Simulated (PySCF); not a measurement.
**Propylene oxide (C₃H₆O): NMR shifts, electronic excitations and K edges in gas and solvents**

Aim: compute the NMR shifts, electronic excitations and K edges of Propylene oxide (C₃H₆O) (`C[C@@H]1CO1`), and see what a dielectric continuum does where one was used.

Computed with PySCF 2.14.0, with density-fitted response routines of our own, on a single molecule, in the gas phase or a continuum. Atoms count from 0, in the outputs and in this text.

**The experiment to reproduce.**

NIST CCCBDB Release 22 (SRD 101), experimental dipoles reports, for the gas: dipole moment 2.01 D.

The runs below are set against these values where they give the same quantity.

## (1) The molecule as given

10 atoms, charge 0, multiplicity 1; geometry from: GFN2-xTB.

Bonds of the start (Å): C0–C1 1.51, C1–C2 1.46, C2–O3 1.40, O3–C1 1.40, C0–H4 1.09, C0–H5 1.09, C0–H6 1.09, C1–H7 1.09, C2–H8 1.08, C2–H9 1.08.

## (2) Relaxing the molecule at PBE0-D3(BJ)/def2-SVP

The job: settings as JSON, then the geometry in Å.

```
{"job": {"xc": "PBE0", "basis": "def2-SVP", "d3": "d3bj", "grid": 1, "kind": "geom"}, "charge": 0, "multiplicity": 1}
C     -1.251412    -0.077277    -0.019899
C      0.143558     0.371350    -0.372285
C      1.320582    -0.244002     0.244245
O      0.889475     1.037302     0.604795
H     -1.287533    -0.411771     1.013895
H     -1.552288    -0.894014    -0.672595
H     -1.950903     0.746261    -0.142934
H      0.254371     0.778784    -1.375989
H      1.184915    -1.012767     0.996981
H      2.258117    -0.289211    -0.298743
```

Run with:

```bash
> OMP_NUM_THREADS=1 python probes_run.py task.json out
```

This one command runs all jobs of the session in turn.

Output:

```text
step   0  E = -192.74681384  max force = 0.013168
step   1  E = -192.74786283  max force = 0.002079
step   2  E = -192.74787984  max force = 0.000584
step   3  E = -192.74788459  max force = 0.000619
step   4  E = -192.74788961  max force = 0.000346
optimisation converged
```

It took 26 s on 1 thread, shared host.

The steps of the relaxation:

| step | energy from step 0 (eV) | largest force component (eV/Å) |
| --- | --- | --- |
| 0 | 0.0000 | 0.6771 |
| 1 | -0.0285 | 0.1069 |
| 2 | -0.0290 | 0.0300 |
| 3 | -0.0291 | 0.0318 |
| 4 | -0.0293 | 0.0178 |

Close pairs (by a distance rule), those that changed most:

| bond | before (Å) | after (Å) | change (Å) |
| --- | --- | --- | --- |
| C1–O3 | 1.398 | 1.413 | +0.015 |
| C2–H8 | 1.084 | 1.098 | +0.014 |
| C2–H9 | 1.084 | 1.098 | +0.014 |
| C0–H6 | 1.087 | 1.101 | +0.013 |
| C0–H5 | 1.088 | 1.101 | +0.013 |
| C0–H4 | 1.087 | 1.100 | +0.012 |
| C1–H7 | 1.089 | 1.100 | +0.011 |
| C2–O3 | 1.399 | 1.410 | +0.010 |

The final coordinates are the input of the step that follows.

| at the end point | value |
| --- | --- |
| point group (found at 0.08 Å tolerance) | C1 |
| rotational constants (GHz, main isotopes) | 18.476, 6.688, 5.992 |
| dipole moment (D) | 1.92 |

## (3) Shielding tensors: PBE0/pcSseg-1 in cyclohexane

The job: settings as JSON, then the geometry in Å.

```
{"job": {"kind": "nmr", "xc": "PBE0", "basis": "pcSseg-1", "solvent": "cyclohexane", "pop": true}, "charge": 0, "multiplicity": 1}
C     -1.226497    -0.026195     0.029677
C      0.174196     0.378437    -0.321336
C      1.347503    -0.223576     0.314282
O      0.908092     1.067704     0.669584
H     -1.272542    -0.392217     1.065448
H     -1.585138    -0.820795    -0.642662
H     -1.912609     0.829804    -0.061449
H      0.307162     0.783611    -1.335619
H      1.204940    -1.002636     1.075293
H      2.300709    -0.274467    -0.228320
```

With the program's defaults for keys left out, this is: GIAO PBE0/pcSseg-1 NMR shielding, non-relativistic, IEF-PCM cyclohexane.

Output:

```text
coarse grid: 8064 points
cycle   1  E = -192.7731987567  dE =  4.964e-01  |g| = 5.411e-01  |ddm| = 2.638e+00
cycle   2  E = -192.7034389019  dE =  6.976e-02  |g| = 8.324e-01  |ddm| = 9.346e-01
cycle   3  E = -192.8296878662  dE = -1.262e-01  |g| = 7.620e-02  |ddm| = 5.948e-01
cycle   4  E = -192.8307727984  dE = -1.085e-03  |g| = 2.731e-02  |ddm| = 6.201e-02
cycle   5  E = -192.8309465570  dE = -1.738e-04  |g| = 3.951e-03  |ddm| = 2.133e-02
cycle   6  E = -192.8309494805  dE = -2.923e-06  |g| = 1.386e-03  |ddm| = 3.493e-03
final grid: 77064 points
cycle   7  E = -192.8658211933  dE = -1.453e-05  |g| = 1.046e-02  |ddm| = 1.820e-02
cycle   8  E = -192.8657920419  dE =  2.915e-05  |g| = 1.646e-02  |ddm| = 1.539e-02
cycle   9  E = -192.8658420481  dE = -5.001e-05  |g| = 1.187e-03  |ddm| = 9.578e-03
cycle  10  E = -192.8658423522  dE = -3.041e-07  |g| = 9.923e-05  |ddm| = 8.857e-04
cycle  11  E = -192.8658423539  dE = -1.724e-09  |g| = 5.448e-05  |ddm| = 1.187e-04
cycle  12  E = -192.8658423545  dE = -6.541e-10  |g| = 1.374e-05  |ddm| = 4.613e-05
converged SCF energy = -192.8658423545

GIAO shielding tensors (ppm)
atom      isotropic    diamagn.    paramagn.     s11        s22        s33       span
  0 C      164.602     246.840     -82.238    144.601    160.973    188.232     43.631
  1 C      138.596     248.261    -109.664     83.702    149.197    182.889     99.188
  2 C      138.379     251.558    -113.179     95.608    143.967    175.561     79.952
  3 O      317.356     396.561     -79.205    154.630    373.448    423.991    269.361
  4 H       30.755      29.450       1.305     26.374     28.772     37.120     10.746
  5 H       29.811      28.847       0.964     25.845     27.200     36.388     10.543
  6 H       29.469      28.457       1.012     25.626     27.193     35.588      9.962
  7 H       28.645      29.792      -1.147     21.965     26.901     37.069     15.104
  8 H       29.065      30.058      -0.993     23.840     27.543     35.813     11.973
  9 H       28.705      29.111      -0.406     23.428     25.956     36.729     13.301
```

Wall time 16 s (1 thread, shared host).

Shifts follow as δ = σ(reference) − σ, with reference shieldings (ppm) from runs at the same level and on the same kind of geometry: 1H TMS 31.26, 13C TMS 184.8, 17O H2O 338.3. The references are single molecules in the same continuum, so shifts against H2O, NH3, PH3, H3PO4 or CFCl3 are not on the usual liquid scales and can be off by tens of ppm. Atoms listed in one row are averaged.

| atoms | environment | σ (ppm) | δ (ppm) |
| --- | --- | --- | --- |
| C2 | epoxide ring carbon | 138.4 | 46.4 |
| C1 | epoxide ring carbon | 138.6 | 46.2 |
| C0 | methyl carbon | 164.6 | 20.2 |
| H7 | hydrogen on an epoxide ring carbon | 28.65 | 2.61 |
| H9 | hydrogen on an epoxide ring carbon | 28.70 | 2.55 |
| H8 | hydrogen on an epoxide ring carbon | 29.07 | 2.19 |
| H4, H5, H6 | hydrogen on a methyl carbon | 30.01 | 1.25 |
| O3 | ether oxygen | 317.4 | 20.9 |

Charges from the same density, by scheme (e):

| atoms | Mulliken | IAO | Hirshfeld | ESP fit |
| --- | --- | --- | --- | --- |
| C0 | -0.22 | -0.43 | -0.12 | -0.55 |
| C1 | -0.11 | 0.07 | 0.03 | 0.19 |
| C2 | 0.02 | -0.09 | -0.02 | -0.19 |
| O3 | -0.44 | -0.42 | -0.18 | -0.31 |

Mayer bond orders: C0–C1 1.04, C1–C2 1.02, C2–O3 0.93, O3–C1 0.90.

Ring of atoms C1, C2, O3: NICS(0) -46.7, NICS(1) -6.1, NICS(1)zz -21.7 ppm (means of both faces).

In rings of three or four atoms NICS is ruled by the nearby σ bonds, so it says little on aromaticity.

## (4) Shielding tensors: PBE0/pcSseg-1 in dimethylsulfoxide

Settings changed since step 3:

```diff
@@ -1,2 +1,2 @@
-{"job": {"kind": "nmr", "xc": "PBE0", "basis": "pcSseg-1", "solvent": "cyclohexane", "pop": true}, "charge": 0, "multiplicity": 1}
+{"job": {"kind": "nmr", "xc": "PBE0", "basis": "pcSseg-1", "solvent": "dimethylsulfoxide", "pop": false}, "charge": 0, "multiplicity": 1}
 C     -1.226497    -0.026195     0.029677
```

Method: GIAO PBE0/pcSseg-1 NMR shielding, non-relativistic, IEF-PCM dimethylsulfoxide.

Output:

```text
coarse grid: 8064 points
cycle   1  E = -192.7806579564  dE =  4.891e-01  |g| = 5.286e-01  |ddm| = 2.637e+00
cycle   2  E = -192.7253385711  dE =  5.532e-02  |g| = 7.771e-01  |ddm| = 8.150e-01
cycle   3  E = -192.8333869778  dE = -1.080e-01  |g| = 6.996e-02  |ddm| = 5.081e-01
cycle   4  E = -192.8342964556  dE = -9.095e-04  |g| = 2.483e-02  |ddm| = 5.598e-02
cycle   5  E = -192.8344395770  dE = -1.431e-04  |g| = 3.467e-03  |ddm| = 1.882e-02
cycle   6  E = -192.8344419010  dE = -2.324e-06  |g| = 1.125e-03  |ddm| = 2.900e-03
final grid: 77064 points
cycle   7  E = -192.8692958379  dE = -1.500e-05  |g| = 1.032e-02  |ddm| = 1.816e-02
cycle   8  E = -192.8692699965  dE =  2.584e-05  |g| = 1.587e-02  |ddm| = 1.466e-02
cycle   9  E = -192.8693161139  dE = -4.612e-05  |g| = 1.081e-03  |ddm| = 8.875e-03
cycle  10  E = -192.8693163649  dE = -2.510e-07  |g| = 7.580e-05  |ddm| = 7.700e-04
cycle  11  E = -192.8693163659  dE = -1.022e-09  |g| = 4.380e-05  |ddm| = 9.387e-05
cycle  12  E = -192.8693163663  dE = -4.238e-10  |g| = 1.113e-05  |ddm| = 3.670e-05
converged SCF energy = -192.8693163663

GIAO shielding tensors (ppm)
atom      isotropic    diamagn.    paramagn.     s11        s22        s33       span
  0 C      165.072     246.904     -81.832    144.912    161.439    188.863     43.951
  1 C      138.321     248.370    -110.049     82.722    149.315    182.926    100.203
  2 C      138.339     251.695    -113.356     95.007    144.406    175.606     80.599
  3 O      323.571     397.787     -74.216    163.669    378.872    428.172    264.503
  4 H       30.752      29.443       1.308     26.344     28.762     37.149     10.805
  5 H       29.656      28.679       0.977     25.652     26.995     36.320     10.668
  6 H       29.461      28.434       1.026     25.588     27.178     35.616     10.028
  7 H       28.480      29.696      -1.217     21.824     26.683     36.933     15.109
  8 H       28.895      29.924      -1.030     23.710     27.294     35.680     11.970
  9 H       28.560      29.032      -0.473     23.307     25.746     36.626     13.319
```

Wall time 14 s (1 thread, shared host).

This run: δ C1 47.2, C2 47.1, C0 20.4, O3 19.5, H7 2.76, H9 2.68 ppm.

## (5) TDDFT and polarisability: B3LYP/def2-SVPD

Settings changed since step 4:

```diff
@@ -1,2 +1,2 @@
-{"job": {"kind": "nmr", "xc": "PBE0", "basis": "pcSseg-1", "solvent": "dimethylsulfoxide", "pop": false}, "charge": 0, "multiplicity": 1}
+{"job": {"kind": "uv", "xc": "B3LYP", "basis": "def2-SVPD", "dynamic": true, "nstates": 6, "ntriplets": 0}, "charge": 0, "multiplicity": 1}
 C     -1.226497    -0.026195     0.029677
```

With the program's defaults for keys left out, this is: TDDFT B3LYP/def2-SVPD, vertical, gas phase, core orbitals frozen in the response.

Output:

```text
coarse grid: 8064 points
cycle   1  E = -192.8704715208  dE =  4.488e-01  |g| = 5.710e-01  |ddm| = 4.247e+00
cycle   2  E = -192.7227388186  dE =  1.477e-01  |g| = 1.045e+00  |ddm| = 1.538e+00
cycle   3  E = -192.9370601779  dE = -2.143e-01  |g| = 1.012e-01  |ddm| = 9.712e-01
cycle   4  E = -192.9390731761  dE = -2.013e-03  |g| = 3.635e-02  |ddm| = 1.527e-01
cycle   5  E = -192.9393920145  dE = -3.188e-04  |g| = 5.571e-03  |ddm| = 4.899e-02
cycle   6  E = -192.9393979268  dE = -5.912e-06  |g| = 2.149e-03  |ddm| = 1.012e-02
final grid: 77064 points
cycle   7  E = -192.9811981986  dE = -2.553e-05  |g| = 5.534e-03  |ddm| = 6.612e-02
cycle   8  E = -192.9811901128  dE =  8.086e-06  |g| = 8.269e-03  |ddm| = 1.595e-02
cycle   9  E = -192.9812053591  dE = -1.525e-05  |g| = 1.043e-03  |ddm| = 9.041e-03
cycle  10  E = -192.9812055813  dE = -2.222e-07  |g| = 1.346e-04  |ddm| = 1.037e-03
cycle  11  E = -192.9812055838  dE = -2.538e-09  |g| = 7.295e-05  |ddm| = 2.404e-04
cycle  12  E = -192.9812055851  dE = -1.252e-09  |g| = 1.318e-05  |ddm| = 9.334e-05
cycle  13  E = -192.9812055851  dE = -4.269e-11  |g| = 1.519e-06  |ddm| = 2.474e-05
converged SCF energy = -192.9812055851

Static polarisability (au): isotropic 40.665, principal 36.782 38.256 46.958

Singlet excitations
state   eV       nm        f      main configurations
  1   7.2964    169.9   0.01470   H->L 0.98
  2   7.8804    157.3   0.01319   H->L+2 0.61, H->L+1 0.22, H->L+3 0.14
  3   7.9400    156.2   0.03123   H->L+3 0.56, H->L+2 0.29, H->L+1 0.10
  4   7.9532    155.9   0.02009   H->L+1 0.64, H->L+3 0.25
  5   8.0559    153.9   0.01227   H-1->L 0.96
  6   8.5809    144.5   0.00430   H->L+5 0.54, H->L+4 0.33
```

Wall time 22 s (1 thread, shared host).

The orbitals next to the gap, with their largest atomic shares:

| orbital | eV | atoms |
| --- | --- | --- |
| HOMO−3 | -10.51 | C0 25 %, O3 22 %, C2 16 % |
| HOMO−2 | -10.18 | C0 22 %, C1 22 %, H7 12 % |
| HOMO−1 | -8.42 | O3 28 %, C2 27 %, C1 25 % |
| HOMO | -7.63 | O3 67 %, C2 9 %, C1 7 % |
| LUMO | 0.60 | C0 22 %, C2 17 %, C1 12 % |
| LUMO+1 | 1.21 | H9 18 %, C2 16 %, C0 14 % |
| LUMO+2 | 1.28 | H7 27 %, O3 20 %, C1 12 % |

With each of the 6 states as a Gaussian band of 0.4 eV half-width at 1/e, the curve within the window shown has maxima at 156 nm (ε 3,100) L/(mol cm). Beyond the last state computed it falls off for lack of states. The curve at chosen wavelengths:

(nm, ε (L/mol/cm)): (140, 116), (142, 206), (144, 356), (145, 469), (147, 812), (149, 1333), (151, 1981), (153, 2606), (154, 2850), (156, 3105), (158, 3015), (160, 2648), (162, 2155), (163, 1908), (165, 1476), (167, 1155), (169, 933), (171, 771), (172, 701), (174, 570), (176, 445), (178, 329), (180, 230), (181, 188), (183, 120), (185, 73)

Ground-state properties from the same run:

| property | computed | measured |
| --- | --- | --- |
| dipole moment (D) | 1.97 | 2.01 |
| polarisability (Å³) | 6.03 | – |
| HOMO–LUMO gap (eV) | 8.22 | – |
| −ε(HOMO) (eV) | 7.63 | – |
| C6 with itself (au) | 749 | – |

Measured: gas; NIST CCCBDB Release 22 (SRD 101), experimental dipoles.

[end of part 1 of 2]
